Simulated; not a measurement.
**SiP₂ (triplet): correlated methods under varied settings**

What do other methods and options give for SiP₂ (triplet) at this geometry, and how long do they take?

Computed with an electronic-structure code, Gaussian basis. Level: the settings change from run to run.

15 further runs of the same task are left out: 4 that didn't finish, 11 set aside as unsound or not needed. Runs told in other sessions of the task aren't counted.

### Step 1. What is computed

The geometry is a PBE0/def2-TZVP stationary point (not a proven minimum) of the parent state, kept for this charge and spin.

3 atoms, charge 0, spin multiplicity 3.

Atoms are counted from 1 here; the program's logs count them from 0.

Bond lengths: P1–P2 2.051 Å, P1–Si3 2.217 Å, P2–Si3 2.217 Å. Angles: P2–P1–Si3 62.5°, P1–P2–Si3 62.5°, P1–Si3–P2 55.1°.

### Step 2. HF (UHF)/cc-pVDZ

File in.yaml:

```yaml
crystal:
  periodic: [false, false, false]
  atoms:
    - {symbol: P, position_ang: [0.000000, -1.025294, 0.613145]}
    - {symbol: P, position_ang: [0.000000, 1.025294, 0.613145]}
    - {symbol: Si, position_ang: [0.000000, 0.000000, -1.352400]}
basis:
  gaussian: {orbitals: cc-pVDZ, fitting: {mean_field: def2-universal-jkfit}}
magnetization: {spin_polarized: true, initial_magnetization: 2}
hamiltonian: {xc: hf}
output: {orbitals: {seedname: orbitals}}
```

Run with:

```sh
$ dft run in.yaml --threads 1 --pin off --events-out ev --progress --plain --max-ram 2393MiB
```

Log:

```text
Functional definition: HF
  name "HF"
  cite "Fock, Z. Phys. 61, 126 (1930) doi:10.1007/BF01340294"
  parent pbe
  exchange = exact_x
  correlation = 0
384 factors; integrals over basis functions are off by at most 1.6e-2 eV
mean field evaluation 1: about -26403.4033 eV, gradient 8.3e0 eV
mean field evaluation 2: about -26404.1100 eV, gradient 4.2e0 eV
mean field evaluation 4: about -26404.3388 eV, gradient 6.4e-1 eV
mean field evaluation 8: about -26404.3653 eV, gradient 2.3e-5 eV
mean field evaluation 16: about -26404.2398 eV, gradient 5.6e-1 eV
mean field evaluation 32: about -26403.6517 eV, gradient 3.5e0 eV
mean field evaluation 64: about -26402.9036 eV, gradient 6.2e0 eV
mean field evaluation 96: about -26403.7183 eV, gradient 1.4e0 eV
mean field evaluation 128: about -26403.7217 eV, gradient 1.9e-1 eV
mean field evaluation 160: about -26403.7105 eV, gradient 3.2e-1 eV
mean field -26404.36531557 eV, -970.3425278256 hartree, gradient 8.2e-6 eV, S^2 2.140508; 6 other end points of the search recorded, 0 dependent functions left out
reference -26404.36531557 eV, -970.3425278256 hartree; 23, 21 occupied and 31, 33 virtual orbitals, 384 factors
Total energy: -26404.36531557 eV, -970.3425278256 hartree
```

Run time: 3.4 s. Hardware: 1 thread of Arm Neoverse V1, shared host.

From the report: ⟨S²⟩ of the determinant 2.141 (pure triplet: 2.00).

### Step 3. HF (UHF)/6-31G

Edit in.yaml of step 2 so:

```diff
@@ -7,5 +7,6 @@
 basis:
-  gaussian: {orbitals: cc-pVDZ, fitting: {mean_field: def2-universal-jkfit}}
+  gaussian: {orbitals: 6-31G}
 magnetization: {spin_polarized: true, initial_magnetization: 2}
 hamiltonian: {xc: hf}
+scf: {lower_state_search: full}
 output: {orbitals: {seedname: orbitals}}
```

The command is unchanged.

Log (excerpt; [...] marks lines left out):

```text
Functional definition: HF
  name "HF"
  cite "Fock, Z. Phys. 61, 126 (1930) doi:10.1007/BF01340294"
  parent pbe
[...]
420 factors; integrals over basis functions are off by at most 1.3e-4 eV
[...]
mean field -26399.55751574 eV, -970.1658444406 hartree, gradient 6.8e-6 eV, S^2 2.152771; 11 other end points of the search recorded, 0 dependent functions left out
reference -26399.55751574 eV, -970.1658444406 hartree; 23, 21 occupied and 16, 18 virtual orbitals, 420 factors
Total energy: -26399.55751574 eV, -970.1658444406 hartree
```

Run time: 2.9 s. Hardware: 1 thread of Arm Neoverse V1, shared host.

From the report: ⟨S²⟩ of the determinant 2.153 (pure triplet: 2.00).

### Step 4. CCSDT(Q)/B on UHF/6-31G

Edit in.yaml of step 3 so:

```diff
@@ -9,4 +9,3 @@
 magnetization: {spin_polarized: true, initial_magnetization: 2}
-hamiltonian: {xc: hf}
-scf: {lower_state_search: full}
-output: {orbitals: {seedname: orbitals}}
+correlation: {method: ccsdt_q_b, electrons: outside_noble_gas}
+scf: {lower_state_search: off}
```

The command is unchanged.

Log (excerpt; [...] marks lines left out):

```text
Functional definition: HF
  name "HF"
  cite "Fock, Z. Phys. 61, 126 (1930) doi:10.1007/BF01340294"
  parent pbe
[...]
794 factors; integrals over basis functions are off by at most 3.8e-8 eV
[...]
mean field -26399.55781779 eV, -970.1658555407 hartree, gradient 2.2e-6 eV, S^2 2.152779; 0 other end points of the search recorded, 0 dependent functions left out
15 core orbitals not correlated: weight in the atoms' cores, before any rotation towards them, 1.000 or more for the frozen orbitals, at most 0.000 for the correlated occupied ones
reference -26399.55781779 eV, -970.1658555407 hartree; 8, 6 occupied and 16, 18 virtual orbitals, 794 factors
second order -3.76718011 eV of doubles, -0.00000000 eV of singles
cycle   1  -4.05787725 eV  change   -2.9e-1 eV  update   1.1e-1
[...]
cycle  26  -4.61959816 eV  change    1.4e-6 eV  update   1.2e-6
perturbative correction -0.03067742 eV, -0.0011273745 hartree
Total energy: -26404.20809337 eV, -970.3367500162 hartree
Checks for a lower state left out: stability, starts, cluster_reference, orbital_swaps, neighbouring_geometries, increment
```

Run time: 10 s. Hardware: 1 thread of Arm Neoverse V1, shared host; peak memory 0.25 GiB.

From the report: ⟨S²⟩ of the determinant 2.153 (pure triplet: 2.00); correlation -4.6503 eV; T1 0.035; largest double amplitude 0.15.

### Step 5. MP2 on ROHF/cc-pVDZ

File in.yaml:

```yaml
crystal:
  periodic: [false, false, false]
  atoms:
    - {symbol: P, position_ang: [0.000000, -1.025294, 0.613145]}
    - {symbol: P, position_ang: [0.000000, 1.025294, 0.613145]}
    - {symbol: Si, position_ang: [0.000000, 0.000000, -1.352400]}
basis:
  gaussian: {orbitals: cc-pVDZ}
magnetization: {spin_polarized: false, initial_magnetization: 2}
correlation: {method: mp2, electrons: valence}
```

The command is unchanged.

Log (excerpt; [...] marks lines left out):

```text
Functional definition: HF
  name "HF"
  cite "Fock, Z. Phys. 61, 126 (1930) doi:10.1007/BF01340294"
  parent pbe
[...]
570 factors; integrals over basis functions are off by at most 1.2e-3 eV
[...]
mean field -26403.98634980 eV, -970.3286010905 hartree, gradient 2.6e-6 eV, S^2 2.000000; 20 other end points of the search recorded, 0 dependent functions left out
[...]
15 core orbitals not correlated: weight in the atoms' cores, before any rotation towards them, 1.000 or more for the frozen orbitals, at most 0.000 for the correlated occupied ones
reference -26403.98634980 eV, -970.3286010905 hartree; 8, 6 occupied and 31, 33 virtual orbitals, 570 factors
second order -8.00596672 eV of doubles, -0.15895702 eV of singles
Total energy: -26412.15127355 eV, -970.6286565039 hartree
```

It took 10 s on 1 thread of Arm Neoverse V1, shared host.

### Step 6. HF (UHF)/6-31G*

File in.yaml:

```yaml
crystal:
  periodic: [false, false, false]
  atoms:
    - {symbol: P, position_ang: [0.000000, -1.025294, 0.613145]}
    - {symbol: P, position_ang: [0.000000, 1.025294, 0.613145]}
    - {symbol: Si, position_ang: [0.000000, 0.000000, -1.352400]}
basis:
  gaussian: {orbitals: "6-31G*"}
magnetization: {spin_polarized: true, initial_magnetization: 2}
hamiltonian: {xc: hf}
output: {orbitals: {seedname: orbitals}}
```

Launched as before.

Log (excerpt; [...] marks lines left out):

```text
Functional definition: HF
  name "HF"
  cite "Fock, Z. Phys. 61, 126 (1930) doi:10.1007/BF01340294"
  parent pbe
[...]
498 factors; integrals over basis functions are off by at most 7.5e-4 eV
[...]
mean field -26402.71204907 eV, -970.2817714021 hartree, gradient 4.2e-6 eV, S^2 2.144406; 5 other end points of the search recorded, 0 dependent functions left out
reference -26402.71204907 eV, -970.2817714021 hartree; 23, 21 occupied and 34, 36 virtual orbitals, 498 factors
Total energy: -26402.71204907 eV, -970.2817714021 hartree
```

Wall time 2.9 s (1 thread of Arm Neoverse V1, shared host).

From the report: ⟨S²⟩ of the determinant 2.144 (pure triplet: 2.00).

### Step 7. CASSCF(8,6)/cc-pVDZ

File in.yaml:

```yaml
crystal:
  periodic: [false, false, false]
  atoms:
    - {symbol: P, position_ang: [0.000000, -1.025294, 0.613145]}
    - {symbol: P, position_ang: [0.000000, 1.025294, 0.613145]}
    - {symbol: Si, position_ang: [0.000000, 0.000000, -1.352400]}
basis:
  gaussian: {orbitals: cc-pVDZ}
magnetization: {spin_polarized: false, initial_magnetization: 2}
correlation: {active_space: {window: {electrons: 8, orbitals: 6}}}
output: {forces: true}
```

Launched as before.

Log (excerpt; [...] marks lines left out):

```text
Functional definition: HF
  name "HF"
  cite "Fock, Z. Phys. 61, 126 (1930) doi:10.1007/BF01340294"
  parent pbe
[...]
570 factors; integrals over basis functions are off by at most 1.2e-3 eV
[...]
mean field -26403.98634980 eV, -970.3286010905 hartree, gradient 2.6e-6 eV, S^2 2.000000; 20 other end points of the search recorded, 0 dependent functions left out
reference -26403.98634980 eV, -970.3286010905 hartree; 23, 21 occupied and 31, 33 virtual orbitals, 570 factors
state -26404.74864431 eV, -970.3566148970 hartree
[...]
Total energy: -26404.74864431 eV, -970.3566148970 hartree
Atom 0 at     0.000000    -1.025294     0.613145 Å, force     0.000000    -2.187663     0.444512 eV/Å
Atom 1 at     0.000000     1.025294     0.613145 Å, force    -0.000000     2.187663     0.444512 eV/Å
Atom 2 at     0.000000     0.000000    -1.352400 Å, force    -0.000000     0.000000    -0.889025 eV/Å
Dipole moment:     0.000000    -0.000000    -0.242110 e Å
```

It took 12 s on 1 thread of Arm Neoverse V1, shared host.

From the report: 225 determinants; active occupations 1.98, 1.98, 1.97, 1.02, 1.02, 0.04.

### Step 8. CCSDT(Q)/STO-3G

File in.yaml:

```yaml
crystal:
  periodic: [false, false, false]
  atoms:
    - {symbol: P, position_ang: [0.000000, -1.025294, 0.613145]}
    - {symbol: P, position_ang: [0.000000, 1.025294, 0.613145]}
    - {symbol: Si, position_ang: [0.000000, 0.000000, -1.352400]}
basis:
  gaussian: {orbitals: STO-3G}
magnetization: {spin_polarized: true, initial_magnetization: 2}
hamiltonian: {xc: {name: PBE}}
correlation: {method: ccsdt_q, electrons: valence}
output: {forces: true}
```

The command is unchanged.

Log (excerpt; [...] marks lines left out):

```text
Functional definition: PBE
  name "PBE"
  cite "Perdew, Burke & Ernzerhof, Phys. Rev. Lett. 77, 3865 (1996) doi:10.1103/PhysRevLett.77.3865"
  parent pbe
[...]
481 factors; integrals over basis functions are off by at most 2.7e-8 eV
[...]
mean field -26136.21047477 eV, -960.4880191882 hartree, gradient 1.7e-6 eV, S^2 2.017600; 17 other end points of the search recorded, 0 dependent functions left out
15 core orbitals not correlated: weight in the atoms' cores, before any rotation towards them, 0.999 or more for the frozen orbitals, at most 0.000 for the correlated occupied ones
reference -26103.21314699 eV, -959.2753897586 hartree; 8, 6 occupied and 4, 6 virtual orbitals, 481 factors
second order -3.60322812 eV of doubles, -0.29850032 eV of singles
cycle   1  -3.69072043 eV  change    2.1e-1 eV  update   1.2e-1
[...]
cycle  27  -4.20170823 eV  change    2.3e-7 eV  update   1.9e-7
perturbative correction -0.04289169 eV, -0.0015762404 hartree
[...]
Total energy: -26107.45774691 eV, -959.4313759286 hartree
Atom 0 at     0.000000    -1.025294     0.613145 Å, force    -0.000000    -2.075178    -0.117437 eV/Å
Atom 1 at     0.000000     1.025294     0.613145 Å, force     0.000000     2.075179    -0.117437 eV/Å
Atom 2 at     0.000000     0.000000    -1.352400 Å, force     0.000000    -0.000000     0.234874 eV/Å
Dipole moment:    -0.000000     0.000000    -0.051366 e Å
```

It took 24 s on 1 thread of Arm Neoverse V1, shared host; peak memory 0.38 GiB.

From the report: ⟨S²⟩ of the determinant 2.018 (pure triplet: 2.00); correlation -4.2446 eV; T1 0.012; largest double amplitude 0.18. The orbitals are Kohn-Sham ones, so correlation energy and T1 don't compare with those on Hartree-Fock orbitals.

### Step 9. NEVPT2(2,4)/cc-pVDZ

File in.yaml:

```yaml
crystal:
  periodic: [false, false, false]
  atoms:
    - {symbol: P, position_ang: [0.000000, -1.025294, 0.613145]}
    - {symbol: P, position_ang: [0.000000, 1.025294, 0.613145]}
    - {symbol: Si, position_ang: [0.000000, 0.000000, -1.352400]}
basis:
  gaussian: {orbitals: cc-pVDZ, fitting: {mean_field: def2-universal-jkfit}}
magnetization: {spin_polarized: false, initial_magnetization: 2}
correlation: {method: sc_nevpt2, electrons: outside_noble_gas, active_space: {window: {electrons: 2, orbitals: 4}, states: [{multiplicity: 3, weights: [0.5, 1, 1]}], root: 0}}
```

The command is unchanged.

Log (excerpt; [...] marks lines left out):

```text
Functional definition: HF
  name "HF"
  cite "Fock, Z. Phys. 61, 126 (1930) doi:10.1007/BF01340294"
  parent pbe
[...]
384 factors; integrals over basis functions are off by at most 1.6e-2 eV
[...]
mean field -26403.98314982 eV, -970.3284834934 hartree, gradient 7.7e-7 eV, S^2 2.000000; 19 other end points of the search recorded, 0 dependent functions left out
reference -26403.98314982 eV, -970.3284834934 hartree; 23, 21 occupied and 31, 33 virtual orbitals, 384 factors
state -26403.72715355 eV, -970.3190758040 hartree
state -26402.88092422 eV, -970.2879774495 hartree
state -26400.89643190 eV, -970.2150487020 hartree
state -26403.72715355 eV, -970.3190758040 hartree; corrected -26412.26262289 eV, -970.6327485167 hartree
state -26402.88092422 eV, -970.2879774495 hartree; corrected -26411.43287073 eV, -970.6022556873 hartree
state -26400.89643190 eV, -970.2150487020 hartree; corrected -26409.02514744 eV, -970.5137734884 hartree
Total energy: -26412.26262289 eV, -970.6327485167 hartree
```

Run time: 10 s. Hardware: 1 thread of Arm Neoverse V1, shared host.

From the report: 4 determinants; active occupations (of the averaged states) 0.80, 0.60, 0.59, 0.01.

### Step 10. BCCD on UHF/6-31G

File in.yaml:

```yaml
crystal:
  periodic: [false, false, false]
  atoms:
    - {symbol: P, position_ang: [0.000000, -1.025294, 0.613145]}
    - {symbol: P, position_ang: [0.000000, 1.025294, 0.613145]}
    - {symbol: Si, position_ang: [0.000000, 0.000000, -1.352400]}
basis:
  gaussian: {orbitals: 6-31G}
magnetization: {spin_polarized: true, initial_magnetization: 2}
correlation: {method: bccd, electrons: valence}
```

Same command.

Log (excerpt; [...] marks lines left out):

```text
Functional definition: HF
  name "HF"
  cite "Fock, Z. Phys. 61, 126 (1930) doi:10.1007/BF01340294"
  parent pbe
[...]
420 factors; integrals over basis functions are off by at most 1.3e-4 eV
[...]
mean field -26399.55751574 eV, -970.1658444406 hartree, gradient 1.8e-6 eV, S^2 2.152772; 32 other end points of the search recorded, 0 dependent functions left out
determinant -26399.55751574 eV, -970.1658444406 hartree, with singles and doubles -26403.94266358 eV, -970.3269956515 hartree
determinant -26399.30410308 eV, -970.1565316971 hartree, with singles and doubles -26403.53590112 eV, -970.3120474068 hartree
determinant -26399.15282848 eV, -970.1509724581 hartree, with singles and doubles -26403.76602703 eV, -970.3205043781 hartree
determinant -26398.96953849 eV, -970.1442366753 hartree, with singles and doubles -26403.34426630 eV, -970.3050049571 hartree
[...]
determinant -26399.55751574 eV, -970.1658444406 hartree, with singles and doubles -26403.94499592 eV, -970.3270813635 hartree
determinant -26399.30410308 eV, -970.1565316971 hartree, with singles and doubles -26403.71558462 eV, -970.3186506537 hartree
determinant -26399.15282848 eV, -970.1509724581 hartree, with singles and doubles -26403.85800589 eV, -970.3238845387 hartree
15 core orbitals not correlated: weight in the atoms' cores, before any rotation towards them, 1.000 or more for the frozen orbitals, at most 0.000 for the correlated occupied ones
reference -26399.55751574 eV, -970.1658444406 hartree; 8, 6 occupied and 16, 18 virtual orbitals, 420 factors
second order -3.76710577 eV of doubles, -0.00000000 eV of singles
cycle   1  -4.35361827 eV  change    3.4e-2 eV  update   1.4e-2
[...]
cycle  10  -4.35349308 eV  change   -1.9e-6 eV  update   1.3e-5
WARN: the results are in doubt because among natural orbitals full CI differs from the method by -0.094 eV
Total energy: -26403.91100881 eV, -970.3258323602 hartree
In doubt: among natural orbitals full CI differs from the method by -0.094 eV
```

Wall time 14 s (1 thread of Arm Neoverse V1, shared host).

From the report: ⟨S²⟩ of the determinant 2.153 (pure triplet: 2.00); correlation -4.3535 eV; largest double amplitude 0.09. Mind the lines of doubt at the end of the log.

### Step 11. All runs side by side

Where basis and cores are those of an earlier UCCSDT(Q)/cc-pVDZ run (-26413.4302 eV), and the records show the same count of frozen orbitals and kind of state, the miss against it is given; a blank cell means that this couldn't be shown. † marks a result that the program doubts.

| level | correlated | functions | energy (eV) | from UCCSDT(Q) (meV) | time |
| --- | --- | --- | --- | --- | --- |
| HF (UHF)/cc-pVDZ |  | 54 | -26404.3653 | 9064.9 | 3.4 s |
| HF (UHF)/6-31G |  | 39 | -26399.5575 |  | 2.9 s |
| CCSDT(Q)/B on UHF/6-31G | outside noble gas | 39 | -26404.2081 |  | 10 s |
| MP2 on ROHF/cc-pVDZ | valence | 54 | -26412.1513 | 1279.0 | 10 s |
| HF (UHF)/6-31G* |  | 57 | -26402.7120 |  | 2.9 s |
| CASSCF(8,6)/cc-pVDZ |  | 54 | -26404.7486 | 8681.6 | 12 s |
| CCSDT(Q)/STO-3G (on PBE orbitals) | valence | 27 | -26107.4577 |  | 24 s |
| NEVPT2(2,4)/cc-pVDZ (lowest root of an average) | outside noble gas | 54 | -26412.2626 |  | 10 s |
| BCCD on UHF/6-31G † | valence | 39 | -26403.9110 |  | 14 s |

### Step 12. Results

```
quantity                                    value
    runs                                        9
quickest                    HF (UHF)/6-31G, 2.9 s
 slowest  CCSDT(Q)/STO-3G (on PBE orbitals), 24 s
```

What this shows: Total energies in different bases, with other cores or another treatment of relativity can't be set against each other. CCSDT(Q)/STO-3G (on PBE orbitals) took 8 times as long as HF (UHF)/6-31G; the jobs differ in more than the method. Hartree-Fock, CASSCF and CASCI lack dynamic correlation by design.
